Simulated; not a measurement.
MgSiN2, first-principles data

MgSiN2:
```xyz
16
Lattice="5.3118 0.0000 0.0000 0.0000 6.4996 0.0000 0.0000 0.0000 5.0300" Properties=species:S:1:pos:R:3 pbc="T T T"
Mg     3.1066     5.7015     4.9727
Mg     2.2052     0.7981     2.4576
Mg     4.8611     2.4517     2.4576
Mg     0.4507     4.0479     4.9727
Si     0.3711     0.8153     0.0003
Si     4.9407     5.6842     2.5153
Si     2.2848     4.0651     2.5153
Si     3.0270     2.4345     0.0003
N      3.2383     5.4882     2.0652
N      2.0735     1.0114     4.5802
N      4.7294     2.2384     4.5802
N      0.5824     4.2611     2.0652
N      2.9124     2.6299     1.7444
N      2.3994     3.8697     4.2595
N      5.0553     5.8797     4.2595
N      0.2565     0.6199     1.7444
```

Space group Pna2_1 (No. 33); conventional cell a = 5.312 Å, b = 6.500 Å, c = 5.030 Å, α = β = γ = 90.00°.

Method: DFT-PBE with PAW potentials. Geometry: relaxed at this level of theory. Other levels are named where they apply.

Cell and energy:

- Volume per atom: 10.85 Å³
- Density: 3.08 g/cm³
- Formation energy from the elements (no fitted shifts): -1.14 eV/atom

Electronic structure:

- Band gap = 3.97 eV (indirect)
- Valence-band maximum = at T (k = 0.000, 0.500, 0.500 in fractions of the reciprocal vectors)
- Conduction-band minimum = at Γ
- Smallest direct gap on the standard path = 4.38 eV

Measured values beside these (the calculation is for a static lattice, so differences also hold thermal and zero-point effects unless the basis says static lattice):

| quantity | measured | PBE | basis and source |
|---|---|---|---|
| gap (eV) | 5.60 | 3.97 | soft X-ray absorption and emission; room temperature; as given in Dangqi Fang, Journal of Applied Physics (2021), arXiv:2108.07545 |

Symmetry was held in the PBE relaxation. The references are the lowest solids computed at this level, not always the standard phases (solids in place of the gases).

Potentials: the earlier of the program's two PAW sets.
